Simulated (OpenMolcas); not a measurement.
# ClF (chlorine monofluoride): HF/aug-cc-pVTZ

We compute the energy of ClF (chlorine monofluoride). 

The calculation is run with OpenMolcas 26.06.

9 further runs of the same task are left out: 9 set aside as unsound or not needed.

### Step 1. Starting point

ClF has 2 atoms, charge 0, and is taken as a singlet. As SMILES, `FCl`. The shape is that of a PBE0-D4/def2-TZVP optimisation.

Bond lengths: F1–Cl2 1.620 Å.

### Step 2. A single-point energy at HF/aug-cc-pVTZ

File job.input:

```
* ClF Hartree-Fock

&GATEWAY
 BasLib=$CurrDir
 Coord
 2
 bohr
 F      0.00000000     0.00000000     0.05912953
 Cl     0.00000000     0.00000000     3.11986224
 Basis=aug-cc-pVTZ
 Group=NoSym

&SEWARD

&SCF
 Thresholds=1e-07 0.0001 0.0001 0.001
 PrOrbitals=1 1
```

The basis set aug-cc-pVTZ is read from a file made from the Basis Set Exchange's data (not shown).

On the command line:

```bash
export MOLCAS_MEM=1860
pymolcas job.input > job.log
```

Q: Predict the results. Wanted: total energy; dipole moment; HOMO energy; LUMO energy; HOMO–LUMO gap.

Answer, from the run:

At HF/aug-cc-pVTZ:

```
     quantity          value
 total energy  -558.90459 Eh
dipole moment         1.08 D
  HOMO energy      -13.40 eV
  LUMO energy        1.08 eV
HOMO–LUMO gap       14.49 eV
```

Experiment gives 0.88 D for the dipole moment (NIST CCCBDB), so the computed value is 0.20 D (23 %) too high.

**Sources of the measured values.**

From NIST CCCBDB, for the gas: dipole moment 0.88 D.

Cost: the OpenMolcas run behind this (2 atoms in its input) took 4.2 s of wall time on one thread of Arm Neoverse V1. The host was shared with other jobs.
